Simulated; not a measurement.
AlCo (CsCl type, Pm-3m) is relaxed with PBE in a plane-wave PAW code. What lattice parameters of the conventional cell result?

a = 2.852 Å.

Measured, for comparison: a (Å) 2.861 [room temperature; as given in arXiv:1910.09660] against 2.852. The calculation is for a static lattice.

Symmetry was held in the PBE relaxation; phonons on a q-mesh show no instability. The run is not spin-polarised.

Potentials: the later of the program's two PAW sets.
